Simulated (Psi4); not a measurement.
**CH6Si (methylsilane) at HF/3-21G**

What is the energy change on altering one bond length of CH6Si (methylsilane) at HF/3-21G? 

Program for the calculation: Psi4 1.11.

2 further runs of the same task are left out: 2 that didn't finish.

**What was measured.**

NIST CCCBDB quotes, for the gas: dipole moment 0.74 D.

The runs below are set against these values where they give the same quantity.

## (1) The system as given

CH6Si: 8 atoms, total charge 0, spin state singlet. SMILES: `C[SiH3]`. The shape is that of a PBE0-D4/def2-TZVP optimisation.

Bond lengths: C1–Si2 1.871 Å, C1–H3 1.092 Å, C1–H4 1.092 Å, C1–H5 1.092 Å, Si2–H6 1.488 Å, Si2–H7 1.488 Å, Si2–H8 1.488 Å. Some angles: C1–Si2–H6 110.7°, C1–Si2–H7 110.7°, C1–Si2–H8 110.7°, Si2–C1–H3 110.8°, Si2–C1–H4 110.8°, Si2–C1–H5 110.8°, H6–Si2–H7 108.2°, H6–Si2–H8 108.2°, H7–Si2–H8 108.2°, H3–C1–H4 108.1°.

## (2) Energy and gradient at HF/3-21G

ch6si_ase.py

```python
import numpy as np
from ase.calculators.psi4 import Psi4
from ase import Atoms

mol = Atoms(['C', 'Si', 'H', 'H', 'H', 'H', 'H', 'H'], positions=[
    [-0.181500, 0.239740, -0.940300],
    [0.162420, -0.214550, 0.841500],
    [-1.240470, 0.112510, -1.175580],
    [0.395470, -0.391420, -1.619800],
    [0.086600, 1.280720, -1.133860],
    [-0.624960, 0.646220, 1.765390],
    [1.605560, -0.040010, 1.159870],
    [-0.203110, -1.633210, 1.102780],
])
calc = Psi4(atoms=mol, method='hf', basis='3-21G', memory='2200MB', num_threads=1, charge=0, multiplicity=1, label='calc', reference='rhf')
calc.psi4.set_options({'puream': True, 'e_convergence': 1e-09, 'd_convergence': 1e-08, 'scf_type': 'pk'})
mol.calc = calc

forces = mol.get_forces()
print(f'energy: {mol.get_potential_energy():.6f} eV')
print('forces / eV A^-1')
print(np.round(forces, 5))
```

Launch:

```console
python ch6si_ase.py
```

calc.dat:

```text
[...]
  Running in c1 symmetry.
[...]
  Nuclear repulsion =   62.848655984179004
[...]
  Multiplicity = 1
[...]
  Nalpha       = 13
  Nbeta        = 13
[...]
    Number of basis functions: 34
[...]
   @RHF iter   1:  -328.48653346132602   -6.52167e-01   7.07436e-03 ADIIS/DIIS
[...]
   @RHF iter   9:  -328.52524427610325   -5.40012e-12   6.61774e-09 DIIS
[...]
    Orbital Energies [Eh]
    ---------------------
    Doubly Occupied:
       1A    -68.287575     2A    -11.156062     3A     -6.099545
       4A     -4.195317     5A     -4.195317     6A     -4.194899
       7A     -0.954443     8A     -0.710071     9A     -0.567054
      10A     -0.567052    11A     -0.463635    12A     -0.463635
      13A     -0.455394
[...]
  @RHF Final Energy:  -328.52524427610325
   => Energetics <=
    Nuclear Repulsion Energy =             62.8486559841790040
    One-Electron Energy =                -578.1278018631298892
    Two-Electron Energy =                 186.7539016028476624
    Total Energy =                       -328.5252442761031944
[...]
 Multipole Moments:
 ------------------------------------------------------------------------------------
     Multipole            Electronic (a.u.)      Nuclear  (a.u.)        Total (a.u.)
 ------------------------------------------------------------------------------------
 L = 1.  Multiply by 2.5417464519 to convert [e a0] to [Debye]
 Dipole X            :          0.2203794           -0.2712066           -0.0508273
 Dipole Y            :         -0.2911610            0.3582950            0.0671340
 Dipole Z            :          1.1419932           -1.4052898           -0.2632966
 Magnitude           :                                                    0.2764335
[...]
  -Total Gradient:
     Atom            X                  Y                   Z
    ------   -----------------  -----------------  -----------------
       1        0.003827789063    -0.005066100183     0.019858879399
       2       -0.003052888877     0.004032771012    -0.015813550908
       3       -0.004929414656    -0.000884456973    -0.000086385121
       4        0.003002409119    -0.003331219176    -0.002241268814
       5        0.001504856549     0.004782266296     0.000115376689
       6        0.000401385948    -0.000425141025    -0.000859199811
       7       -0.000907668533    -0.000020913278    -0.000503438020
       8        0.000153531388     0.000912793329    -0.000470413415
[...]
```

The script printed:

```text
energy: -8939.627241 eV
forces / eV A^-1
[[-0.19683  0.26051 -1.02118]
 [ 0.15699 -0.20737  0.81317]
 [ 0.25348  0.04548  0.00444]
 [-0.15439  0.1713   0.11525]
 [-0.07738 -0.24591 -0.00593]
 [-0.02064  0.02186  0.04418]
 [ 0.04667  0.00108  0.02589]
 [-0.00789 -0.04694  0.02419]]
```

Wall time 2.6 s (1 thread of Intel Xeon Platinum 8259CL at 2.50GHz (Skylake/Cascade Lake), shared host); peak memory 0.19 GiB.

## (3) The distorted shape at the same level

job.json

```json
{
  "schema_name": "qcschema_input",
  "schema_version": 1,
  "molecule": {
    "schema_name": "qcschema_molecule",
    "schema_version": 2,
    "symbols": ["C", "Si", "H", "H", "H", "H", "H", "H"],
    "geometry": [-0.86290375, 1.13981288, -4.47053265, 0.30692932, -0.40544074, 1.59020453, -2.86406702, 0.89938302, -4.91514741, 0.22741153, -0.05290666, -5.75460155, -0.35626818, 3.10697998, -4.83630804, -1.18100324, 1.22117882, 3.3361036, 3.03406868, -0.07560794, 2.19183664, -0.38382227, -3.0863196, 2.08395218],
    "molecular_charge": 0,
    "molecular_multiplicity": 1,
    "fix_symmetry": "c1"
  },
  "driver": "gradient",
  "model": {
    "method": "scf",
    "basis": "3-21G"
  },
  "keywords": {
    "puream": true,
    "e_convergence": 1e-09,
    "d_convergence": 1e-08,
    "scf_type": "pk",
    "scf_properties": ["QUADRUPOLE", "WIBERG_LOWDIN_INDICES", "MAYER_INDICES"]
  }
}
```

Launch:

```console
psi4 --qcschema job.json -n 1 --memory 2200MB
```

stdout:

```text
[...]
  Running in c1 symmetry.
[...]
  Nuclear repulsion =   47.463556483744910
[...]
  Multiplicity = 1
[...]
  Nalpha       = 13
  Nbeta        = 13
[...]
    Number of basis functions: 34
[...]
   @RHF iter   1:  -328.27957242123716   -1.03165e+00   8.88467e-03 ADIIS/DIIS
[...]
   @RHF iter  10:  -328.35831957512630   -9.09495e-13   2.43343e-09 DIIS
[...]
    Orbital Energies [Eh]
    ---------------------
    Doubly Occupied:
       1A    -68.325854     2A    -11.210802     3A     -6.132188
       4A     -4.227964     5A     -4.227964     6A     -4.226537
       7A     -0.919401     8A     -0.719122     9A     -0.556112
      10A     -0.556109    11A     -0.485261    12A     -0.485260
      13A     -0.288567
[...]
  @RHF Final Energy:  -328.35831957512630
   => Energetics <=
    Nuclear Repulsion Energy =             47.4635564837449095
    One-Electron Energy =                -546.9214705269287151
    Two-Electron Energy =                 171.0995944680574610
    Total Energy =                       -328.3583195751263020
[...]
 Multipole Moments:
 ------------------------------------------------------------------------------------
     Multipole            Electronic (a.u.)      Nuclear  (a.u.)        Total (a.u.)
 ------------------------------------------------------------------------------------
 L = 1.  Multiply by 2.5417464519 to convert [e a0] to [Debye]
 Dipole X            :          0.4838579           -0.5378603           -0.0540024
 Dipole Y            :         -0.6391887            0.7105228            0.0713341
 Dipole Z            :          2.5069995           -2.7867843           -0.2797848
 Magnitude           :                                                    0.2937420
 L = 2.  Multiply by 1.3450342976 to convert [e a0^2] to [Debye ang]
 Quadrupole XX       :        -42.9402148           24.7045117          -18.2357031
 Quadrupole XY       :         11.4041802          -11.5464200           -0.1422398
[...]
  -Total Gradient:
     Atom            X                  Y                   Z
    ------   -----------------  -----------------  -----------------
       1        0.001227546305    -0.001632505726     0.006392670920
       2        0.006529822574    -0.008626038575     0.033835904631
       3       -0.005007015926     0.004716708015    -0.019411492018
       4       -0.002969295143     0.004086495931    -0.019966396092
       5       -0.003354964754     0.006175275256    -0.019360149576
       6        0.001972057313    -0.002446113281     0.005796460558
       7        0.000003089929    -0.001839590566     0.006331393038
       8        0.001598759701    -0.000434231056     0.006381608538
[...]
```

The result, in JSON:

```text
{
 "driver": "gradient",
 "model": {
  "method": "scf",
  "basis": "3-21G"
 },
 "success": true,
 "return_result": [0.001227546305113604, -0.0016325057255290182, 0.006392670920466026, 0.00652982257354803, -0.008626038575252907, 0.03383590463096822, -0.005007015925750868, 0.004716708014740518, -0.019411492018212642, -0.002969295142732753, 0.004086495931109768, -0.019966396091985972, -0.003354964754188193, 0.006175275255578261, -0.019360149576086227, 0.001972057313304812, -0.0024461132808228647, 0.005796460557616151, 3.0899288589458784e-06, -0.0018395905657941358, 0.00633139303847019, 0.0015987597013874671, -0.0004342310557258755, 0.006381608537514391],
 "properties": {
  "calcinfo_nbasis": 34,
  "calcinfo_nmo": 34,
  "calcinfo_nalpha": 13,
  "calcinfo_nbeta": 13,
  "calcinfo_natom": 8,
  "nuclear_repulsion_energy": 47.46355648374491,
  "return_energy": -328.3583195751263,
  "return_gradient": [0.001227546305113604, -0.0016325057255290182, 0.006392670920466026, 0.00652982257354803, -0.008626038575252907, 0.03383590463096822, -0.005007015925750868, 0.004716708014740518, -0.019411492018212642, -0.002969295142732753, 0.004086495931109768, -0.019966396091985972, -0.003354964754188193, 0.006175275255578261, -0.019360149576086227, 0.001972057313304812, -0.0024461132808228647, 0.005796460557616151, 3.0899288589458784e-06, -0.0018395905657941358, 0.00633139303847019, 0.0015987597013874671, -0.0004342310557258755, 0.006381608537514391],
  "scf_one_electron_energy": -546.9214705269287,
  "scf_two_electron_energy": 171.09959446805746,
  "scf_dipole_moment": [-0.05400237144570197, 0.07133413123209764, -0.2797848028805756],
  "scf_total_energy": -328.3583195751263,
  "scf_total_gradient": [0.001227546305113604, -0.0016325057255290182, 0.006392670920466026, 0.00652982257354803, -0.008626038575252907, 0.03383590463096822, -0.005007015925750868, 0.004716708014740518, -0.019411492018212642, -0.002969295142732753, 0.004086495931109768, -0.019966396091985972, -0.003354964754188193, 0.006175275255578261, -0.019360149576086227, 0.001972057313304812, -0.0024461132808228647, 0.005796460557616151, 3.0899288589458784e-06, -0.0018395905657941358, 0.00633139303847019, 0.0015987597013874671, -0.0004342310557258755, 0.006381608537514391],
  "scf_iterations": 10
 }
}
```

Wall time 2.4 s (1 thread of Intel Xeon Platinum 8259CL at 2.50GHz (Skylake/Cascade Lake), shared host); peak memory 0.18 GiB.

## (4) Outcome

At HF/3-21G:

| quantity | value |
| --- | --- |
| first shape: total energy | -328.52524 Eh |
| first shape: dipole moment | 0.70 D |
| first shape: HOMO energy | -12.39 eV |
| first shape: LUMO energy | 4.86 eV |
| first shape: HOMO–LUMO gap | 17.26 eV |
| first shape: largest force on an atom | 1.072 eV/Å |
| distorted shape: total energy | -328.35832 Eh |
| distorted shape: dipole moment | 0.75 D |
| distorted shape: HOMO energy | -7.85 eV |
| distorted shape: LUMO energy | 0.36 eV |
| distorted shape: HOMO–LUMO gap | 8.22 eV |
| distorted shape: largest force on an atom | 1.827 eV/Å |
| energy change with the C1–Si2 bond stretched from 1.871 to 3.367 Å | 4.542 eV |

In words: One bond (distorted shape) is far stretched, which a spin-restricted single reference describes badly; a broken-symmetry solution may lie lower. With the C1–Si2 bond stretched from 1.871 to 3.367 Å the energy rises by 4.54 eV (105 kcal/mol). The first shape isn't relaxed at this level, so the change isn't measured from a minimum. A restricted reference can't describe the breaking bond well at this length. The largest force (first shape) is 1.07 eV/Å: the shape isn't a stationary point for this species at this level. Experiment gives 0.74 D for the dipole moment (NIST CCCBDB), so the computed value is 0.04 D (5 %) too low.
